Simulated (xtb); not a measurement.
xtb input (GFN2-xTB):

```bash
xtb mol.xyz --gfn 2 --sp --chrg -1 --uhf 0
```
mol.xyz:
```
7

C     -0.15861997    -0.44840327     0.84420222
N     -0.05110176     0.87639105     0.02017386
C     -0.06304151    -0.43537575    -0.65724438
H      0.92160219     1.19925050    -0.01676903
H     -0.95121643    -0.63771648    -1.26523745
H      0.86217217    -0.68803607     1.21639129
H      0.85512331    -0.70556113    -1.19734895
```

Output:

```
           -------------------------------------------------
          |                Calculation Setup                |
           -------------------------------------------------

           -------------------------------------------------
          |                 G F N 2 - x T B                 |
           -------------------------------------------------

        Reference                      10.1021/acs.jctc.8b01176
      * Hamiltonian:
        H0-scaling (s, p, d)           1.850000    2.230000    2.230000
        zeta-weighting                 0.500000
      * Dispersion:
        s8                             2.700000
        a1                             0.520000
        a2                             5.000000
        s9                             5.000000
      * Repulsion:
        kExp                           1.500000    1.000000
        rExp                           1.000000
      * Coulomb:
        alpha                          2.000000
        third order                    shell-resolved
        anisotropic                    true
        a3                             3.000000
        a5                             4.000000
        cn-shift                       1.200000
        cn-exp                         4.000000
        max-rad                        5.000000

          ...................................................
          :                      SETUP                      :
          :.................................................:
          :  # basis functions                  16          :
          :  # atomic orbitals                  16          :
          :  # shells                           10          :
          :  # electrons                        18          :
          :  max. iterations                   250          :
          :  Hamiltonian                  GFN2-xTB          :
          :  restarted?                      false          :
          :  GBSA solvation                  false          :
          :  PC potential                    false          :
          :  electronic temp.          300.0000000     K    :
          :  accuracy                    1.0000000          :
          :  -> integral cutoff          0.2500000E+02      :
          :  -> integral neglect         0.1000000E-07      :
          :  -> SCF convergence          0.1000000E-05 Eh   :
          :  -> wf. convergence          0.1000000E-03 e    :
          :  Broyden damping             0.4000000          :
          :  net charge                         -1          :
          :  unpaired electrons                  0          :
          ...................................................

 iter      E             dE          RMSdq      gap      omega  full diag
   1     -9.3327901 -0.933279E+01  0.441E+00    6.91       0.0  T
   2     -9.3734047 -0.406146E-01  0.324E+00    6.13       1.0  T
   3     -9.3796358 -0.623105E-02  0.171E+00    6.42       1.0  T
   4     -9.3800420 -0.406220E-03  0.306E-01    6.43       1.0  T
   5     -9.3801047 -0.626926E-04  0.133E-01    6.44       1.0  T
   6     -9.3801236 -0.188785E-04  0.607E-02    6.46       1.0  T
   7     -9.3801242 -0.653719E-06  0.123E-02    6.46       3.1  T
   8     -9.3801245 -0.233747E-06  0.803E-03    6.46       4.7  T
   9     -9.3801247 -0.228687E-06  0.107E-03    6.46      35.3  T
  10     -9.3801247 -0.441843E-08  0.467E-04    6.46      81.0  T
  11     -9.3801247 -0.786274E-09  0.394E-05    6.46     959.3  T

   *** convergence criteria satisfied after 11 iterations ***

         #    Occupation            Energy/Eh            Energy/eV
      -------------------------------------------------------------
         1        2.0000           -0.3786661             -10.3040
       ...           ...                  ...                  ...
         3        2.0000           -0.3004735              -8.1763
         4        2.0000           -0.2746581              -7.4738
         5        2.0000           -0.2332599              -6.3473
         6        2.0000           -0.1751948              -4.7673
         7        2.0000           -0.1600795              -4.3560
         8        2.0000           -0.1209592              -3.2915
         9        2.0000           -0.0555849              -1.5125 (HOMO)
        10                          0.1818831               4.9493 (LUMO)
        11                          0.2867787               7.8036
        12                          0.3259546               8.8697
        13                          0.3625951               9.8667
        14                          0.4570873              12.4380
       ...                                ...                  ...
        16                          0.5297747              14.4159
      -------------------------------------------------------------
                  HL-Gap            0.2374679 Eh            6.4618 eV
             Fermi-level            0.0631491 Eh            1.7184 eV

 SCC (total)                   0 d,  0 h,  0 min,  0.009 sec
 SCC setup                      ...        0 min,  0.000 sec (  1.622%)
 Dispersion                     ...        0 min,  0.000 sec (  1.031%)
 classical contributions        ...        0 min,  0.000 sec (  0.259%)
 integral evaluation            ...        0 min,  0.001 sec (  6.026%)
 iterations                     ...        0 min,  0.007 sec ( 81.220%)
 molecular gradient             ...        0 min,  0.001 sec (  7.868%)
 printout                       ...        0 min,  0.000 sec (  1.783%)

         :::::::::::::::::::::::::::::::::::::::::::::::::::::
         ::                     SUMMARY                     ::
         :::::::::::::::::::::::::::::::::::::::::::::::::::::
         :: total energy              -9.287899622845 Eh    ::
         :: gradient norm              0.048985642570 Eh/a0 ::
         :: HOMO-LUMO gap              6.461831309088 eV    ::
         ::.................................................::
         :: SCC energy                -9.380124553537 Eh    ::
         :: -> isotropic ES            0.153834471017 Eh    ::
         :: -> anisotropic ES         -0.002357440106 Eh    ::
         :: -> anisotropic XC          0.007729102228 Eh    ::
         :: -> dispersion             -0.003462141268 Eh    ::
         :: repulsion energy           0.092224930691 Eh    ::
         :: add. restraining           0.000000000000 Eh    ::
         :: total charge              -1.000000000000 e     ::
         :::::::::::::::::::::::::::::::::::::::::::::::::::::

           -------------------------------------------------
          |                Property Printout                |
           -------------------------------------------------

    * Orbital Energies and Occupations

         #    Occupation            Energy/Eh            Energy/eV
      -------------------------------------------------------------
         1        2.0000           -0.3786661             -10.3040
         2        2.0000           -0.3266071              -8.8874
         3        2.0000           -0.3004735              -8.1763
         4        2.0000           -0.2746581              -7.4738
         5        2.0000           -0.2332599              -6.3473
         6        2.0000           -0.1751948              -4.7673
         7        2.0000           -0.1600795              -4.3560
         8        2.0000           -0.1209592              -3.2915
         9        2.0000           -0.0555849              -1.5125 (HOMO)
        10                          0.1818831               4.9493 (LUMO)
        11                          0.2867787               7.8036
        12                          0.3259546               8.8697
        13                          0.3625951               9.8667
Note: The following floating-point exceptions are signalling: IEEE_DENORMAL
normal termination of xtb
        14                          0.4570873              12.4380
        15                          0.5016968              13.6519
        16                          0.5297747              14.4159
      -------------------------------------------------------------
                  HL-Gap            0.2374679 Eh            6.4618 eV
             Fermi-level            0.0631491 Eh            1.7184 eV

     #   Z          covCN         q      C6AA      α(0)
     1   6 C        2.791    -0.285    35.860     9.809
     2   7 N        2.659    -0.406    30.528     8.206
     3   6 C        3.730     0.049    19.849     6.360
     4   1 H        0.859     0.026     2.657     2.554
     5   1 H        0.924    -0.094     5.370     3.624
     6   1 H        0.921    -0.166     8.582     4.581
     7   1 H        0.923    -0.124     6.465     3.976

 Mol. C6AA /au·bohr⁶  :        642.586125
 Mol. C8AA /au·bohr⁸  :      13153.991240
 Mol. α(0) /au        :         39.110592

Wiberg/Mayer (AO) data.
largest (>0.10) Wiberg bond orders for each atom

 ---------------------------------------------------------------------------
     #   Z sym  total        # sym  WBO       # sym  WBO       # sym  WBO
 ---------------------------------------------------------------------------
     1   6 C    2.853 --     3 C    0.980     6 H    0.959     2 N    0.880
     2   7 N    2.862 --     4 H    0.983     3 C    0.981     1 C    0.880
     3   6 C    3.888 --     2 N    0.981     1 C    0.980     5 H    0.970
                             7 H    0.956
     4   1 H    0.999 --     2 N    0.983
     5   1 H    0.991 --     3 C    0.970
     6   1 H    0.972 --     1 C    0.959
     7   1 H    0.985 --     3 C    0.956
 ---------------------------------------------------------------------------

Topologies differ in total number of bonds
Writing topology from bond orders to xtbtopo.mol

molecular dipole:
                 x           y           z       tot (Debye)
 q only:       -0.136       0.084      -0.409
   full:        0.794       0.085      -0.986       3.224
molecular quadrupole (traceless):
                xx          xy          yy          xz          yz          zz
 q only:        1.226       0.773       0.073      -0.650       0.390      -1.299
  q+dip:        3.007       0.848      -1.388       0.919       1.214      -1.619
   full:        2.459       0.997      -0.834       1.172       1.363      -1.625

           -------------------------------------------------
          | TOTAL ENERGY               -9.287899622845 Eh   |
          | GRADIENT NORM               0.048985642570 Eh/α |
          | HOMO-LUMO GAP               6.461831309088 eV   |
           -------------------------------------------------

------------------------------------------------------------------------
------------------------------------------------------------------------
 total:
 SCF:
```
